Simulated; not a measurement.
Task: Rb (bcc (W type), Im-3m) is relaxed with DFT-PBE+D3(BJ) with PAW potentials. What lattice parameters of the conventional cell result?

Result: a = 5.558 Å.

Measured, for comparison: a (Å) 5.576 [static lattice; 0 K; as given in Gábor I. Csonka, John P. Perdew, Adrienn Ruzsinszky et al., Physical Review B (2009), arXiv:0903.4037] against 5.558. The calculation is for a static lattice.

The PBE+D3(BJ) relaxation kept the symmetry of its start. The pairwise dispersion correction was not fitted to metals.

Potentials: the earlier of the program's two PAW sets.
